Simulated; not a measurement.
We consider rock-salt BaO, described by r²SCAN (PAW).

Numerical settings: plane-wave cutoff 560 eV, 10×10×10 k mesh, Fermi–Dirac smearing 0.01 eV, scalar-relativistic PAW data made under PBE.

Energies at three volumes about the minimum:

```tsv
V (Å³/atom)	E − E_lowest (meV/atom)
20.873	2.09
21.299	0.00
21.725	1.94
```

Question: Fit a parabola by hand: where is the minimum, what lattice constant follows, and what is the bulk modulus?

Answer: Slopes: (0.00 − 2.09)/(21.299 − 20.873) = -4.906 and (1.94 − 0.00)/(21.725 − 21.299) = 4.554 meV/Å³. Curvature E″ = 2 × (4.554 − (-4.906))/(21.725 − 20.873) = 22.207 meV/Å⁶. From the middle of the first interval, the slope vanishes at V0 = 21.0860 − (-4.906)/22.207 = 21.307 Å³/atom. B = V0 E″ = 21.307 × 22.207 meV/Å³ × 0.1602 GPa per meV/Å³ = 75.8 GPa. With 8 atoms in the cube, a = (8 × 21.307)^(1/3) = 5.545 Å. The full Birch–Murnaghan fit to all volumes gives V0 = 21.300 Å³/atom and B0 = 75.8 GPa.

Measured, for comparison: bulk modulus 74.1 GPa, lattice constant a 5.54 Å (300 K, no zero-point or thermal correction; as tabulated in Santana et al. (2016), arXiv:1608.06321). Computed (rounded) less measured: bulk modulus +2 %. A static lattice is as a rule a little smaller and stiffer than an uncorrected measurement, which can account for part of this.
